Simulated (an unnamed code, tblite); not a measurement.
# The cluster Ni₂O: spin states and exact exchange

Is the singlet the ground state of the cluster Ni₂O? Other spin states are computed and compared level by level.

Method: as each input shows; program: unnamed code, Gaussian basis.

The runs, in order: triplet, relaxed (GFN1-xTB, GFN2-xTB, PBE0-D4/def2-TZVP, PBE-D4/def2-TZVP, r2SCAN-D4/def2-TZVP, ωB97X-V/def2-TZVP, r2SCAN0-D4/def2-TZVP, PBE-QIDH/def2-TZVP, B2PLYP/def2-TZVP, BHLYP-D4/def2-TZVP, LC-ωPBE(0.10)/def2-TZVP, LC-ωPBE(0.15)/def2-TZVP, LC-ωPBE(0.20)/def2-TZVP, LC-ωPBE(0.30)/def2-TZVP, HF/STO-3G, RPA/def2-TZVP); quintet, relaxed (GFN1-xTB, GFN2-xTB, PBE0-D4/def2-TZVP, PBE-D4/def2-TZVP, r2SCAN-D4/def2-TZVP, ωB97X-V/def2-TZVP, r2SCAN0-D4/def2-TZVP, PBE-QIDH/def2-TZVP, B2PLYP/def2-TZVP, BHLYP-D4/def2-TZVP, LC-ωPBE(0.10)/def2-TZVP, LC-ωPBE(0.15)/def2-TZVP, LC-ωPBE(0.20)/def2-TZVP, LC-ωPBE(0.30)/def2-TZVP, HF/STO-3G, RPA/def2-TZVP); broken-symmetry singlet, at the geometry of the singlet (PBE0-D4/def2-TZVP, PBE-D4/def2-TZVP, r2SCAN-D4/def2-TZVP); the singlet's energies come from earlier runs.

3 further runs of the same task are left out: 2 that didn't finish, 1 set aside as unsound or not needed.

### 1 The geometry

The geometry is that of the singlet, from an earlier relaxation (B3LYP-D4/def2-TZVP). At that level it is the lowest of the isomers that a small search found.

3 atoms, charge 0, spin multiplicity 1.

Atoms are counted from 1 here; the program's logs count them from 0.

Bond lengths: Ni1–O3 1.719 Å, Ni2–O3 1.719 Å. Angles: Ni1–O3–Ni2 82.1°.

Coordinates:

```xyz
3

Ni   -0.1291   -0.5859   -1.0489
Ni   -0.7041    0.4213    0.8871
O     0.8332    0.1646    0.1618
```

No spin-orbit coupling is included.

### 2 Relaxing the triplet

in.yaml reads:

```yaml
crystal:
  periodic: [false, false, false]
  atoms:
    - {symbol: Ni, position_ang: [-0.129090, -0.585939, -1.048909]}
    - {symbol: Ni, position_ang: [-0.704081, 0.421310, 0.887116]}
    - {symbol: O, position_ang: [0.833170, 0.164639, 0.161793]}
basis:
  gaussian: {orbitals: def2-TZVP}
magnetization: {spin_polarized: true, initial_magnetization: 2}
hamiltonian: {xc: {name: B3LYP}, dispersion: d4}
scf: {lower_state_search: "off"}
output: {orbitals: {seedname: orbitals}}
relax: {f_tol: 0.02, max_steps: 100}
```

On the command line:

```
> dft run in.yaml --threads 4 --pin off --events-out ev --progress --plain --max-ram 3916MiB
```

Output, shortened:

```text
Functional definition: B3LYP
  name "B3LYP"
  cite "Stephens, Devlin, Chabalowski & Frisch, J. Phys. Chem. 98, 11623 (1994) doi:10.1021/j100096a001"
  cite "Becke, Phys. Rev. A 38, 3098 (1988) doi:10.1103/PhysRevA.38.3098"
  cite "Lee, Yang & Parr, Phys. Rev. B 37, 785 (1988) doi:10.1103/PhysRevB.37.785"
  cite "Vosko, Wilk & Nusair, Can. J. Phys. 58, 1200 (1980) doi:10.1139/p80-159"
[...]
1180 factors; integrals over basis functions are off by at most 2.5e-4 eV
[...]
mean field -84136.70778373 eV, -3091.9669811432 hartree, gradient 2.1e-6 eV, S^2 2.085711; 0 other end points of the search recorded, 0 dependent functions left out
[...]
WARN: the results are in doubt because the forces break the atoms' symmetry
[...]
relax step   5: F+E_penalty+E_count = -84136.92598068 eV  Δ(F+E_penalty+E_count) = -1.271e-4 eV  max|allowed force component| = 1.660e-2 eV/Å  Δτ_max = 0.0035 Å  (36 SCF iters, accepted)
Total energy: -84136.92618645 eV, -3091.9750072950 hartree
Atom 0 at    -0.082429    -0.616443    -1.112419 Å, force     0.001354    -0.003125    -0.005934 eV/Å
Atom 1 at    -0.731907     0.468258     0.977525 Å, force     0.015242    -0.000673    -0.003772 eV/Å
Atom 2 at     0.814335     0.148195     0.134894 Å, force    -0.016596     0.003797     0.009706 eV/Å
Dipole moment:    -0.722784    -0.136024    -0.127936 e Å
Checks for a lower state left out: stability, starts, cluster_reference, orbital_swaps, neighbouring_geometries, increment
```

Run time: 14 s. Hardware: 4 threads of Arm Neoverse V2, shared host.

Along the way:

| step | energy from step 1 (eV) | largest force component (eV/Å) |
| --- | --- | --- |
| 1 | 0.0000 | 1.2517 |
| 2 | -0.0566 | 0.8171 |
| 3 | -0.1073 | 0.1346 |
| 4 | -0.1095 | 0.0317 |
| 5 | -0.1097 | 0.0166 |

Distances of close pairs at the start and the end, largest changes first:

| bond | before (Å) | after (Å) | change (Å) |
| --- | --- | --- | --- |
| Ni1–Ni2 | 2.257 | 2.443 | +0.186 |
| Ni2–O3 | 1.719 | 1.790 | +0.071 |
| Ni1–O3 | 1.719 | 1.716 | -0.003 |

### 3 Triplet, GFN1-xTB

Tight binding, by tblite at 300 K electronic temperature and without a spin-polarisation term:

```python
tblite.interface.Calculator('GFN1-xTB', numbers, positions, charge=0, uhf=2).singlepoint()
```

Energy -348.6180 eV.

### 4 Triplet, GFN2-xTB

Tight binding, by tblite at 300 K electronic temperature and without a spin-polarisation term:

```python
tblite.interface.Calculator('GFN2-xTB', numbers, positions, charge=0, uhf=2).singlepoint()
```

Energy -367.9452 eV.

### 5 Triplet, PBE0-D4/def2-TZVP

start.molden holds the orbitals of an earlier run on this state, given as this run's starting guess.

in.yaml reads:

```yaml
crystal:
  periodic: [false, false, false]
  atoms:
    - {symbol: Ni, position_ang: [-0.082429, -0.616443, -1.112419]}
    - {symbol: Ni, position_ang: [-0.731907, 0.468258, 0.977525]}
    - {symbol: O, position_ang: [0.814335, 0.148195, 0.134894]}
basis:
  gaussian: {orbitals: def2-TZVP, initial_orbitals: start.molden}
magnetization: {spin_polarized: true, initial_magnetization: 2}
hamiltonian: {xc: pbe0, dispersion: d4}
output: {orbitals: {seedname: orbitals}}
```

The command is unchanged.

Output, shortened:

```text
Functional definition: PBE0
  name "PBE0"
  cite "Adamo & Barone, J. Chem. Phys. 110, 6158 (1999) doi:10.1063/1.478522"
  cite "Perdew, Burke & Ernzerhof, Phys. Rev. Lett. 77, 3865 (1996) doi:10.1103/PhysRevLett.77.3865"
  parent pbe
[...]
1080 factors; integrals over basis functions are off by at most 8.0e-4 eV
[...]
mean field -84118.92258834 eV, -3091.3133872680 hartree, gradient 4.1e-6 eV, S^2 2.097204; 6 other end points of the search recorded, 0 dependent functions left out
reference -84118.92261890 eV, -3091.3133883908 hartree; 33, 31 occupied and 88, 90 virtual orbitals, 1080 factors
Total energy: -84118.97629583 eV, -3091.3153609818 hartree
```

Wall time 12 s (4 threads of Arm Neoverse V2, shared host).

HOMO -5.45 eV, LUMO -2.29 eV (over both spins); ⟨S²⟩ 2.097 (pure: 2.00).

### 6 Triplet, PBE-D4/def2-TZVP

in.yaml, as its differences from that of step 5:

```diff
@@ -9,3 +9,4 @@
 magnetization: {spin_polarized: true, initial_magnetization: 2}
-hamiltonian: {xc: pbe0, dispersion: d4}
+hamiltonian: {xc: pbe, dispersion: d4}
+scf: {omitted_lower_state_checks: [starts]}
 output: {orbitals: {seedname: orbitals}}
```

The command is unchanged.

Output, shortened:

```text
Functional definition: PBE
  name "PBE"
  cite "Perdew, Burke & Ernzerhof, Phys. Rev. Lett. 77, 3865 (1996) doi:10.1103/PhysRevLett.77.3865"
  parent pbe
[...]
1045 factors; their error is unknown
[...]
mean field -84120.82447493 eV, -3091.3832803108 hartree, gradient 5.8e-6 eV, S^2 2.014891; 0 other end points of the search recorded, 0 dependent functions left out
reference -84120.82451279 eV, -3091.3832817021 hartree; 33, 31 occupied and 88, 90 virtual orbitals, 1045 factors
Total energy: -84120.88907881 eV, -3091.3856544599 hartree
Checks for a lower state left out: starts
```

It took 2.1 s on 4 threads of Arm Neoverse V2, shared host.

HOMO -4.27 eV, LUMO -3.64 eV (over both spins); ⟨S²⟩ 2.015 (pure: 2.00).

### 7 Triplet, r2SCAN-D4/def2-TZVP

in.yaml, as its differences from that of step 6:

```diff
@@ -9,3 +9,3 @@
 magnetization: {spin_polarized: true, initial_magnetization: 2}
-hamiltonian: {xc: pbe, dispersion: d4}
+hamiltonian: {xc: r2scan, dispersion: d4}
 scf: {omitted_lower_state_checks: [starts]}
```

The command is unchanged.

Output, shortened:

```text
Functional definition: r2SCAN
  name "r2SCAN"
  cite "Furness, Kaplan, Ning, Perdew & Sun, J. Phys. Chem. Lett. 11, 8208 (2020) doi:10.1021/acs.jpclett.0c02405"
  cite "Furness, Kaplan, Ning, Perdew & Sun, J. Phys. Chem. Lett. 11, 9248 (2020) doi:10.1021/acs.jpclett.0c03077"
  parent r2scan
[...]
1045 factors; their error is unknown
[...]
mean field -84133.11305605 eV, -3091.8348773375 hartree, gradient 7.3e-6 eV, S^2 2.063721; 0 other end points of the search recorded, 0 dependent functions left out
reference -84133.11307605 eV, -3091.8348780725 hartree; 33, 31 occupied and 88, 90 virtual orbitals, 1045 factors
Total energy: -84133.12517400 eV, -3091.8353226641 hartree
Checks for a lower state left out: starts
```

Run time: 12 s. Hardware: 4 threads of Arm Neoverse V2, shared host.

From the report: HOMO -4.18 eV, LUMO -3.26 eV (over both spins); ⟨S²⟩ 2.064 (pure: 2.00).

### 8 Triplet, ωB97X-V/def2-TZVP

in.yaml, as its differences from that of step 7:

```diff
@@ -9,3 +9,3 @@
 magnetization: {spin_polarized: true, initial_magnetization: 2}
-hamiltonian: {xc: r2scan, dispersion: d4}
+hamiltonian: {xc: {name: wB97X-V}}
 scf: {omitted_lower_state_checks: [starts]}
```

Launched as before.

Output, shortened:

```text
Functional definition: wB97X-V
  name "wB97X-V"
  cite "Mardirossian & Head-Gordon, Phys. Chem. Chem. Phys. 16, 9904 (2014) doi:10.1039/C3CP54374A"
  cite "Becke, J. Chem. Phys. 107, 8554 (1997) doi:10.1063/1.475007"
  cite "Vydrov & Van Voorhis, J. Chem. Phys. 133, 244103 (2010) doi:10.1063/1.3521275"
[...]
      + integral(e_c_pw_opposite_spin*poly(b97_u_opposite, cos0, cos1)) + vv10(b, c)
[...]
1080 factors; integrals over basis functions are off by at most 8.0e-4 eV
175 factors; integrals over basis functions are off by at most 1.9e-5 eV
[...]
mean field -84124.66197562 eV, -3091.5243058600 hartree, gradient 9.5e-6 eV, S^2 2.050038; 1 other end points of the search recorded, 0 dependent functions left out
reference -84124.66197393 eV, -3091.5243057981 hartree; 33, 31 occupied and 88, 90 virtual orbitals, 1080 factors
Total energy: -84124.66197393 eV, -3091.5243057981 hartree
Checks for a lower state left out: starts
```

Wall time 65 s (4 threads of Arm Neoverse V2, shared host); peak memory 0.6 GiB.

Report: HOMO -7.84 eV, LUMO -0.20 eV (over both spins); ⟨S²⟩ 2.050 (pure: 2.00).

### 9 Triplet, r2SCAN0-D4/def2-TZVP

in.yaml, as its differences from that of step 8:

```diff
@@ -9,3 +9,3 @@
 magnetization: {spin_polarized: true, initial_magnetization: 2}
-hamiltonian: {xc: {name: wB97X-V}}
+hamiltonian: {xc: {name: r2SCAN0}, dispersion: d4}
 scf: {omitted_lower_state_checks: [starts]}
```

The command is unchanged.

Output, shortened:

```text
Functional definition: r2SCAN0
  name "r2SCAN0"
  cite "Bursch, Neugebauer, Ehlert & Grimme, J. Chem. Phys. 156, 134105 (2022) doi:10.1063/5.0086040"
  cite "Furness, Kaplan, Ning, Perdew & Sun, J. Phys. Chem. Lett. 11, 8208 (2020) doi:10.1021/acs.jpclett.0c02405"
  cite "Furness, Kaplan, Ning, Perdew & Sun, J. Phys. Chem. Lett. 11, 9248 (2020) doi:10.1021/acs.jpclett.0c03077"
  parent r2scan
[...]
1080 factors; integrals over basis functions are off by at most 8.0e-4 eV
[...]
mean field -84128.98588838 eV, -3091.6832067232 hartree, gradient 9.7e-6 eV, S^2 2.189019; 0 other end points of the search recorded, 0 dependent functions left out
reference -84128.98590434 eV, -3091.6832073098 hartree; 33, 31 occupied and 88, 90 virtual orbitals, 1080 factors
Total energy: -84129.00140489 eV, -3091.6837769443 hartree
Checks for a lower state left out: starts
```

Wall time 16 s (4 threads of Arm Neoverse V2, shared host).

HOMO -5.45 eV, LUMO -2.17 eV (over both spins); ⟨S²⟩ 2.189 (pure: 2.00). Doubts: spin contamination.

### 10 Triplet, PBE-QIDH/def2-TZVP

in.yaml, as its differences from that of step 9:

```diff
@@ -9,4 +9,3 @@
 magnetization: {spin_polarized: true, initial_magnetization: 2}
-hamiltonian: {xc: {name: r2SCAN0}, dispersion: d4}
+hamiltonian: {xc: {name: PBE-QIDH}}
 scf: {omitted_lower_state_checks: [starts]}
-output: {orbitals: {seedname: orbitals}}
```

Same command.

Output, shortened:

```text
Functional definition: PBE-QIDH
  name "PBE-QIDH"
  cite "Brémond, Sancho-García, Pérez-Jiménez & Adamo, J. Chem. Phys. 141, 031101 (2014) doi:10.1063/1.4890314"
  cite "Perdew, Burke & Ernzerhof, Phys. Rev. Lett. 77, 3865 (1996) doi:10.1103/PhysRevLett.77.3865"
[...]
1080 factors; integrals over basis functions are off by at most 8.0e-4 eV
[...]
mean field -84092.78113922 eV, -3090.3527067322 hartree, gradient 8.3e-10 eV, S^2 2.776927; 1 other end points of the search recorded, 0 dependent functions left out
11 core orbitals not correlated: weight in the atoms' cores, before any rotation towards them, 1.000 or more for the frozen orbitals, at most 0.000 for the correlated occupied ones
reference -84092.78115192 eV, -3090.3527071988 hartree; 22, 20 occupied and 88, 90 virtual orbitals, 1080 factors
second order -44.49767350 eV of doubles, -0.00000000 eV of singles
Total energy: -84107.61370975 eV, -3090.8977936453 hartree
Checks for a lower state left out: starts
```

It took 46 s on 4 threads of Arm Neoverse V2, shared host.

⟨S²⟩ 2.777 (pure: 2.00); the next solution that the search met lies 0.057 eV higher. Doubts: spin contamination.

### 11 Triplet, B2PLYP/def2-TZVP

in.yaml, as its differences from that of step 10:

```diff
@@ -9,3 +9,3 @@
 magnetization: {spin_polarized: true, initial_magnetization: 2}
-hamiltonian: {xc: {name: PBE-QIDH}}
+hamiltonian: {xc: {name: B2PLYP}}
 scf: {omitted_lower_state_checks: [starts]}
```

Same command.

Output, shortened:

```text
Functional definition: B2PLYP
  name "B2PLYP"
  cite "Grimme, J. Chem. Phys. 124, 034108 (2006) doi:10.1063/1.2148954"
  cite "Becke, Phys. Rev. A 38, 3098 (1988) doi:10.1103/PhysRevA.38.3098"
  cite "Lee, Yang & Parr, Phys. Rev. B 37, 785 (1988) doi:10.1103/PhysRevB.37.785"
[...]
1080 factors; integrals over basis functions are off by at most 8.0e-4 eV
[...]
mean field -84107.28962720 eV, -3090.8858838312 hartree, gradient 2.6e-6 eV, S^2 2.632605; 1 other end points of the search recorded, 0 dependent functions left out
11 core orbitals not correlated: weight in the atoms' cores, before any rotation towards them, 1.000 or more for the frozen orbitals, at most 0.000 for the correlated occupied ones
reference -84107.28975387 eV, -3090.8858884860 hartree; 22, 20 occupied and 88, 90 virtual orbitals, 1080 factors
second order -49.86373862 eV of doubles, -0.00000000 eV of singles
Total energy: -84120.75296330 eV, -3091.3806523068 hartree
Checks for a lower state left out: starts
```

It took 47 s on 4 threads of Arm Neoverse V2, shared host.

⟨S²⟩ 2.633 (pure: 2.00); the next solution that the search met lies 0.030 eV higher. Doubts: spin contamination.

### 12 Triplet, BHLYP-D4/def2-TZVP

in.yaml, as its differences from that of step 11:

```diff
@@ -9,3 +9,4 @@
 magnetization: {spin_polarized: true, initial_magnetization: 2}
-hamiltonian: {xc: {name: B2PLYP}}
+hamiltonian: {xc: {name: BHLYP}, dispersion: d4}
 scf: {omitted_lower_state_checks: [starts]}
+output: {orbitals: {seedname: orbitals}}
```

The command is unchanged.

Output, shortened:

```text
Functional definition: BHLYP
  name "BHLYP"
  cite "Becke, J. Chem. Phys. 98, 1372 (1993) doi:10.1063/1.464304"
  cite "Becke, Phys. Rev. A 38, 3098 (1988) doi:10.1103/PhysRevA.38.3098"
  cite "Lee, Yang & Parr, Phys. Rev. B 37, 785 (1988) doi:10.1103/PhysRevB.37.785"
[...]
1080 factors; integrals over basis functions are off by at most 8.0e-4 eV
[...]
mean field -84129.39269579 eV, -3091.6981566197 hartree, gradient 5.5e-6 eV, S^2 2.327880; 0 other end points of the search recorded, 0 dependent functions left out
reference -84129.39283638 eV, -3091.6981617862 hartree; 33, 31 occupied and 88, 90 virtual orbitals, 1080 factors
Total energy: -84129.49636392 eV, -3091.7019663532 hartree
Checks for a lower state left out: starts
```

Wall time 15 s (4 threads of Arm Neoverse V2, shared host).

Report: HOMO -6.31 eV, LUMO -1.63 eV (over both spins); ⟨S²⟩ 2.328 (pure: 2.00). Doubts: spin contamination.

### 13 Triplet, LC-ωPBE(0.10)/def2-TZVP

in.yaml, as its differences from that of step 12:

```diff
@@ -9,3 +9,3 @@
 magnetization: {spin_polarized: true, initial_magnetization: 2}
-hamiltonian: {xc: {name: BHLYP}, dispersion: d4}
+hamiltonian: {xc: {name: LC-wPBE, parameters: {omega: 0.1/bohr}}}
 scf: {omitted_lower_state_checks: [starts]}
```

The command is unchanged.

Output, shortened:

```text
Functional definition: LC-wPBE
  name "LC-wPBE"
  cite "Vydrov & Scuseria, J. Chem. Phys. 125, 234109 (2006) doi:10.1063/1.2409292"
  cite "Heyd & Scuseria, J. Chem. Phys. 120, 7274 (2004) doi:10.1063/1.1668634"
  cite "Ernzerhof & Perdew, J. Chem. Phys. 109, 3313 (1998) doi:10.1063/1.476928"
  cite "Perdew, Burke & Ernzerhof, Phys. Rev. Lett. 77, 3865 (1996) doi:10.1103/PhysRevLett.77.3865"
  parent pbe
[...]
  with omega = 0.1/bohr from the input
[...]
1045 factors; their error is unknown
49 factors; integrals over basis functions are off by at most 2.0e-6 eV
[...]
mean field -84121.97425953 eV, -3091.4255341156 hartree, gradient 1.5e-5 eV, S^2 2.014082; 0 other end points of the search recorded, 0 dependent functions left out
reference -84121.97425963 eV, -3091.4255341192 hartree; 33, 31 occupied and 88, 90 virtual orbitals, 1045 factors
Total energy: -84121.97425963 eV, -3091.4255341192 hartree
Checks for a lower state left out: starts
```

Run time: 4.6 s. Hardware: 4 threads of Arm Neoverse V2, shared host.

From the report: HOMO -5.78 eV, LUMO -2.25 eV (over both spins); ⟨S²⟩ 2.014 (pure: 2.00).

### 14 Triplet, LC-ωPBE(0.15)/def2-TZVP

in.yaml, as its differences from that of step 13:

```diff
@@ -9,3 +9,3 @@
 magnetization: {spin_polarized: true, initial_magnetization: 2}
-hamiltonian: {xc: {name: LC-wPBE, parameters: {omega: 0.1/bohr}}}
+hamiltonian: {xc: {name: LC-wPBE, parameters: {omega: 0.15/bohr}}}
 scf: {omitted_lower_state_checks: [starts]}
```

The command is unchanged.

Output, shortened:

```text
Functional definition: LC-wPBE
  name "LC-wPBE"
  cite "Vydrov & Scuseria, J. Chem. Phys. 125, 234109 (2006) doi:10.1063/1.2409292"
  cite "Heyd & Scuseria, J. Chem. Phys. 120, 7274 (2004) doi:10.1063/1.1668634"
  cite "Ernzerhof & Perdew, J. Chem. Phys. 109, 3313 (1998) doi:10.1063/1.476928"
  cite "Perdew, Burke & Ernzerhof, Phys. Rev. Lett. 77, 3865 (1996) doi:10.1103/PhysRevLett.77.3865"
  parent pbe
[...]
  with omega = 0.15/bohr from the input
[...]
1045 factors; their error is unknown
78 factors; integrals over basis functions are off by at most 1.4e-5 eV
[...]
mean field -84121.95697492 eV, -3091.4248989181 hartree, gradient 2.2e-5 eV, S^2 2.017296; 0 other end points of the search recorded, 0 dependent functions left out
reference -84121.95697496 eV, -3091.4248989195 hartree; 33, 31 occupied and 88, 90 virtual orbitals, 1045 factors
Total energy: -84121.95697496 eV, -3091.4248989195 hartree
Checks for a lower state left out: starts
```

Run time: 5.5 s. Hardware: 4 threads of Arm Neoverse V2, shared host.

From the report: HOMO -6.38 eV, LUMO -1.63 eV (over both spins); ⟨S²⟩ 2.017 (pure: 2.00).

### 15 Triplet, LC-ωPBE(0.20)/def2-TZVP

in.yaml, as its differences from that of step 14:

```diff
@@ -9,3 +9,3 @@
 magnetization: {spin_polarized: true, initial_magnetization: 2}
-hamiltonian: {xc: {name: LC-wPBE, parameters: {omega: 0.15/bohr}}}
+hamiltonian: {xc: {name: LC-wPBE, parameters: {omega: 0.2/bohr}}}
 scf: {omitted_lower_state_checks: [starts]}
```

Same command.

Output, shortened:

```text
Functional definition: LC-wPBE
  name "LC-wPBE"
  cite "Vydrov & Scuseria, J. Chem. Phys. 125, 234109 (2006) doi:10.1063/1.2409292"
  cite "Heyd & Scuseria, J. Chem. Phys. 120, 7274 (2004) doi:10.1063/1.1668634"
  cite "Ernzerhof & Perdew, J. Chem. Phys. 109, 3313 (1998) doi:10.1063/1.476928"
  cite "Perdew, Burke & Ernzerhof, Phys. Rev. Lett. 77, 3865 (1996) doi:10.1103/PhysRevLett.77.3865"
  parent pbe
[...]
  with omega = 0.2/bohr from the input
[...]
1045 factors; their error is unknown
106 factors; integrals over basis functions are off by at most 2.7e-5 eV
[...]
mean field -84121.86771238 eV, -3091.4216185799 hartree, gradient 8.5e-6 eV, S^2 2.026046; 0 other end points of the search recorded, 0 dependent functions left out
reference -84121.86771240 eV, -3091.4216185807 hartree; 33, 31 occupied and 88, 90 virtual orbitals, 1045 factors
Total energy: -84121.86771240 eV, -3091.4216185807 hartree
Checks for a lower state left out: starts
```

Wall time 6 s (4 threads of Arm Neoverse V2, shared host).

Report: HOMO -6.78 eV, LUMO -1.10 eV (over both spins); ⟨S²⟩ 2.026 (pure: 2.00).

### 16 Triplet, LC-ωPBE(0.30)/def2-TZVP

in.yaml, as its differences from that of step 15:

```diff
@@ -9,3 +9,3 @@
 magnetization: {spin_polarized: true, initial_magnetization: 2}
-hamiltonian: {xc: {name: LC-wPBE, parameters: {omega: 0.2/bohr}}}
+hamiltonian: {xc: {name: LC-wPBE, parameters: {omega: 0.3/bohr}}}
 scf: {omitted_lower_state_checks: [starts]}
```

Launched as before.

Output, shortened:

```text
Functional definition: LC-wPBE
  name "LC-wPBE"
  cite "Vydrov & Scuseria, J. Chem. Phys. 125, 234109 (2006) doi:10.1063/1.2409292"
  cite "Heyd & Scuseria, J. Chem. Phys. 120, 7274 (2004) doi:10.1063/1.1668634"
  cite "Ernzerhof & Perdew, J. Chem. Phys. 109, 3313 (1998) doi:10.1063/1.476928"
  cite "Perdew, Burke & Ernzerhof, Phys. Rev. Lett. 77, 3865 (1996) doi:10.1103/PhysRevLett.77.3865"
  parent pbe
[...]
  with omega = 0.3/bohr from the input
[...]
1045 factors; their error is unknown
175 factors; integrals over basis functions are off by at most 1.9e-5 eV
[...]
mean field -84121.71555834 eV, -3091.4160270221 hartree, gradient 5.4e-6 eV, S^2 2.048429; 0 other end points of the search recorded, 0 dependent functions left out
reference -84121.71555835 eV, -3091.4160270225 hartree; 33, 31 occupied and 88, 90 virtual orbitals, 1045 factors
Total energy: -84121.71555835 eV, -3091.4160270225 hartree
Checks for a lower state left out: starts
```

Run time: 6.5 s. Hardware: 4 threads of Arm Neoverse V2, shared host.

HOMO -7.58 eV, LUMO -0.30 eV (over both spins); ⟨S²⟩ 2.048 (pure: 2.00).

(Continued in part 2 of 3.)
